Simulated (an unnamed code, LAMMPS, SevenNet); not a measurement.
# How well does each level of theory give the elastic constant C12 of hcp Ti?

Reference value: 87 GPa (measured, 4 K, no zero-point or thermal correction; as tabulated in Ferrari et al. (2019), arXiv:1905.01197).

```
level (code)                         value (GPa)  cell (Å³/atom)  difference (%)
-----------------------------------  -----------  --------------  --------------
Lennard-Jones jacobson2022 (LAMMPS)          263           17.78            +202
SevenNet-0 (SevenNet)                        101           17.41           +16.1
SevenNet-l3i5 (SevenNet)                     111           17.37             +28
LDA (unnamed code)                                98.6           16.10           +13.3
PBE (unnamed code)                                82.7           17.39            -4.9
PBEsol (unnamed code)                             89.4           16.73            +2.8
r²SCAN (unnamed code)                             89.1           17.31            +2.4
HSE06 (unnamed code)                              86.4           17.19            -0.7
```

Leaving aside Lennard-Jones jacobson2022, a pair potential fitted to the lattice constant and cohesive energy only, and far off here: Nearest, and too close to rank with a margin of 3.3 % (twice that across the reference) picked here for doubts on the reference and the settings, and for temperature and zero-point motion: HSE06 (-0.7 %), r²SCAN (+2.4 %), PBEsol (+2.8 %). Farthest off: SevenNet-l3i5 (+28 %). Within 10 %: PBE, PBEsol, r²SCAN, HSE06. The least costly first-principles kind among them: DFT without exact exchange (PBE, PBEsol, r²SCAN).

The reference has no zero-point or thermal correction, while the calculations are for a static lattice, so the differences are not the levels' errors alone.  HSE06: hybrids on metals are sensitive to the k mesh, which is 12×12×8 here against 24×24×14 for the other functionals, so its closeness may be partly chance. Its C11 is 221 GPa, where PBE gives 176 GPa. Each level is taken at its own relaxed cell. Cutoffs and k meshes differ between the levels. The unnamed code's density-functional and Hartree–Fock values are scalar-relativistic unless marked +SOC, with PAW data made under PBE.

Empirical potentials (Lennard-Jones jacobson2022) are fitted to chosen data, and what lay outside the fit, as the elastic constants did here, can be far off. Machine-learned potentials (SevenNet-0, SevenNet-l3i5) are trained on DFT data, which may include these solids.

Differences are worked out from the printed values.

The unnamed code is a program for electronic structure.
